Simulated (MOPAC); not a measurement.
# AM1 run of C4H6 (2-butyne)

We compute a geometry optimisation of C4H6 (2-butyne). 

Program for the calculation: MOPAC 23.2.5.

17 further runs of the same task are left out: 17 set aside as unsound or not needed.

**The experiment to reproduce.**

From Active Thermochemical Tables, for the gas at 298.15 K: heat of formation 34.8 kcal/mol.

How close the calculation comes is told below.

**1. Starting point**

The species is C4H6 (10 atoms), meant as a singlet with charge 0. SMILES: `CC#CC`. All atoms were displaced at random from a relaxed shape. The run starts from this shape.

Bond lengths: C1–C2 1.404 Å, C2–C3 1.243 Å, C3–C4 1.439 Å, C1–H5 1.108 Å, C1–H6 1.082 Å, C1–H7 1.115 Å, C4–H8 1.082 Å, C4–H9 1.109 Å, C4–H10 1.105 Å. Some angles: C1–C2–C3 178.2°, C2–C3–C4 178.7°, C2–C1–H5 111.6°, C2–C1–H6 113.7°, C2–C1–H7 111.5°, C3–C4–H8 113.3°, C3–C4–H9 110.3°, C3–C4–H10 111.0°, H5–C1–H6 107.5°, H5–C1–H7 105.7°.

**2. A geometry optimisation at AM1**

Input file mol.mop:

```
AM1 EF GRADIENTS GNORM=0.05 DISP CYCLES=300 MULLIK AUX(PRECISION=6) THREADS=1
C4H6

C     -0.993047 +1     1.200094 +1    -1.302239 +1
C     -0.301240 +1     0.354959 +1    -0.419591 +1
C      0.299853 +1    -0.369829 +1     0.392300 +1
C      1.016558 +1    -1.215828 +1     1.309603 +1
H     -1.561932 +1     0.623936 +1    -2.057918 +1
H     -1.689104 +1     1.866503 +1    -0.809933 +1
H     -0.292741 +1     1.847105 +1    -1.881144 +1
H      2.087185 +1    -1.203395 +1     1.156453 +1
H      0.820928 +1    -0.903210 +1     2.355391 +1
H      0.669600 +1    -2.262437 +1     1.237977 +1
```

Started as:

```sh
$ mopac mol.mop
```

mol.out:

```text
MOPAC v23.2.5
AM1 CALCULATION RESULTS
[...]
 *  GNORM      - EXIT WHEN GRADIENT NORM DROPS BELOW 0.050
[...]
           Empirical Formula: C4 H6  =    10 atoms
      MOLECULAR POINT GROUP   :   D3
[...]
 CYCLE:     1 TIME:   0.000 TIME LEFT:  2.00D  GRAD.:   175.561 HEAT:  36.99132
[...]
 CYCLE:    25 TIME:   0.000 TIME LEFT:  2.00D  GRAD.:     0.049 HEAT:  31.92546
[...]
     SCF FIELD WAS ACHIEVED
[...]
                              SUM =         31.92546 KCAL/MOL = FINAL HEAT OF FORMATION
          TOTAL ENERGY            =       -593.45543 EV
          ELECTRONIC ENERGY       =      -1843.33351 EV
          CORE-CORE REPULSION     =       1249.87809 EV
          COSMO AREA              =        107.95 SQUARE ANGSTROMS
          COSMO VOLUME            =         87.83 CUBIC ANGSTROMS
          GRADIENT NORM           =          0.04890          =       0.01546 PER ATOM
          IONIZATION POTENTIAL    =         10.168635 EV
          HOMO LUMO ENERGIES (EV) =        -10.169  1.843
          NO. OF FILLED LEVELS    =         11
          MOLECULAR WEIGHT        =         54.0914         POINT GROUP:  D3
[...]
                             CARTESIAN COORDINATES
   1    C       -0.979962674     1.189595662    -1.305241885
   2    C       -0.285794069     0.347347537    -0.388570221
   3    C        0.297322283    -0.361026598     0.381600048
   4    C        0.991024655    -1.203508176     1.298433047
   5    H       -1.560026388     0.575335945    -2.042215140
   6    H       -1.696998201     1.857644116    -0.760653491
   7    H       -0.258301057     1.833309983    -1.872556031
   8    H        2.095173345    -1.168500829     1.107058784
   9    H        0.804757879    -0.874017697     2.353780278
  10    H        0.647721082    -2.265668650     1.194188247
           Empirical Formula: C4 H6  =    10 atoms
[...]
              NET ATOMIC CHARGES AND DIPOLE CONTRIBUTIONS
  ATOM NO.   TYPE          CHARGE      No. of ELECS.   s-Pop       p-Pop
    1          C          -0.105390        4.1054     1.18941     2.91598
    2          C          -0.169848        4.1698     1.21044     2.95941
    3          C          -0.169862        4.1699     1.21045     2.95941
    4          C          -0.105386        4.1054     1.18942     2.91596
    5          H           0.091713        0.9083     0.90829
    6          H           0.091755        0.9082     0.90824
    7          H           0.091764        0.9082     0.90824
    8          H           0.091758        0.9082     0.90824
    9          H           0.091734        0.9083     0.90827
   10          H           0.091762        0.9082     0.90824
 DIPOLE           X         Y         Z       TOTAL
 POINT-CHG.    -0.000    -0.000     0.000     0.001
 HYBRID        -0.000     0.000    -0.000     0.000
 SUM           -0.001    -0.000     0.000     0.001
[...]
 * JOB ENDED NORMALLY *
[...]
```

Run time: 0.08 s. Hardware: 1 thread of Arm Neoverse N1, shared host.

The path in brief:

```csv
step,energy from the first frame kept (eV),largest force (eV/Å)
0,0.0000,5.7209
1,-0.1126,3.5385
2,-0.1801,1.3207
3,-0.1896,1.2144
4,-0.2003,0.8303
5,-0.2010,0.9856
6,-0.2100,0.6241
7,-0.2168,0.2774
8,-0.2182,0.1361
9,-0.2189,0.1781
10,-0.2195,0.0799
11,-0.2196,0.0569
12,-0.2196,0.0162
13,-0.2196,0.0203
14,-0.2196,0.0086
15,-0.2197,0.0086
16,-0.2197,0.0061
17,-0.2197,0.0053
18,-0.2197,0.0039
19,-0.2197,0.0036
20,-0.2197,0.0032
21,-0.2197,0.0022
22,-0.2197,0.0021
23,-0.2197,0.0014
24,-0.2197,0.0009
```

After the run. Bond lengths: C1–C2 1.425 Å, C2–C3 1.198 Å, C3–C4 1.425 Å, C1–H5 1.121 Å, C1–H6 1.121 Å, C1–H7 1.121 Å, C4–H8 1.121 Å, C4–H9 1.121 Å, C4–H10 1.121 Å. Some angles: C1–C2–C3 180.0°, C2–C3–C4 180.0°, C2–C1–H5 110.5°, C2–C1–H6 110.6°, C2–C1–H7 110.6°, C3–C4–H8 110.6°, C3–C4–H9 110.5°, C3–C4–H10 110.6°, H5–C1–H6 108.4°, H5–C1–H7 108.4°.

**3. Summary of results**

Level: AM1.

```
               quantity          value
total energy at the end   -21.80908 Eh
          dipole moment         0.00 D
            HOMO energy      -10.17 eV
            LUMO energy        1.84 eV
          HOMO–LUMO gap       12.01 eV
      heat of formation  31.9 kcal/mol
```

At the final geometry: Bond lengths: C1–C2 1.425 Å, C2–C3 1.198 Å, C3–C4 1.425 Å, C1–H5 1.121 Å, C1–H6 1.121 Å, C1–H7 1.121 Å, C4–H8 1.121 Å, C4–H9 1.121 Å, C4–H10 1.121 Å. Some angles: C1–C2–C3 180.0°, C2–C3–C4 180.0°, C2–C1–H5 110.5°, C2–C1–H6 110.6°, C2–C1–H7 110.6°, C3–C4–H8 110.6°, C3–C4–H9 110.5°, C3–C4–H10 110.6°, H5–C1–H6 108.4°, H5–C1–H7 108.4°. The optimisation took 24 steps and changed the energy by -0.220 eV. The measured heat of formation at 298 K is 34.8 kcal/mol (Active Thermochemical Tables); the method is off by -2.9 kcal/mol.
